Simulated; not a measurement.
# GaNi, first-principles data

GaNi (CsCl type, space group No. 221), a = b = c = 2.879 Å, α = β = γ = 90.00°.

Space group Pm-3m (No. 221), CsCl type; conventional cell a = 2.8785 Å, b = 2.8785 Å, c = 2.8785 Å, α = 90.00°, β = 90.00°, γ = 90.00°.

Method: r²SCAN (plane waves, PAW). Geometry: relaxed at this level of theory. Other levels are named where they apply.

**Cell and energy**

```yaml
volume_per_atom: 11.93 Å³
density: 8.94 g/cm³
Formation energy from the elements (no fitted shifts): -0.36 eV/atom
```

**Electronic structure**

```yaml
electronic_character: metallic (no gap)
Density of states at the Fermi level: 0.41 states/eV per atom (mean over ±0.08 eV)
Gap with spin–orbit coupling: none (metallic)
```

**Magnetism**

```yaml
magnetic_order: non-magnetic (starting moments vanished)
```

**Mechanics**

```yaml
Bulk modulus (Birch–Murnaghan fit): 175 GPa
Pressure derivative B′: 4.8
Elastic constants (relaxed ions, GPa): C11 = 198, C12 = 164, C44 = 97.7
mechanical_stability: stable (all eigenvalues of C positive)
hill_bulk_and_shear_moduli: 176 and 49.5 GPa
Young's modulus: 136 GPa
Poisson's ratio: 0.37
debye_temperature_from_the_elastic_constants: 346 K
```

**Charges**

```yaml
bader_charges: Ga +0.33, Ni -0.33 e
```

Measured values beside these (the calculation is for a static lattice, so differences also hold thermal and zero-point effects unless the basis says static lattice):

| quantity | measured | r²SCAN | basis and source |
|---|---|---|---|
| ΔH_f (eV/atom) | -0.47 | -0.36 | room temperature; 298 K; as given in Amanda Wang, Ryan Kingsbury, Matthew McDermott et al., Scientific Reports (2021), doi:10.1038/s41598-021-94550-5 |

The cell is a constructed one: a structure type filled with these elements; the Crystallography Open Database files this formula in space group No. 221, but the cells were not matched. Its standing as an ambient phase is unchecked. Symmetry was held in the r²SCAN relaxation; its stability against distortions is not shown here. The workflow began spin-polarised and lost its moments. As this level gives no gap, shear constants depend on the k-mesh and smearing (Fermi–Dirac, 0.1 eV here). The references are the lowest solids computed at this level, not always the standard phases. Spin–orbit coupling is left out wherever it is not named.

Potentials: the earlier of the program's two PAW sets. The files were generated under PBE; for other functionals the program regenerates the frozen cores, and for LDA and PBEsol the local potential too.
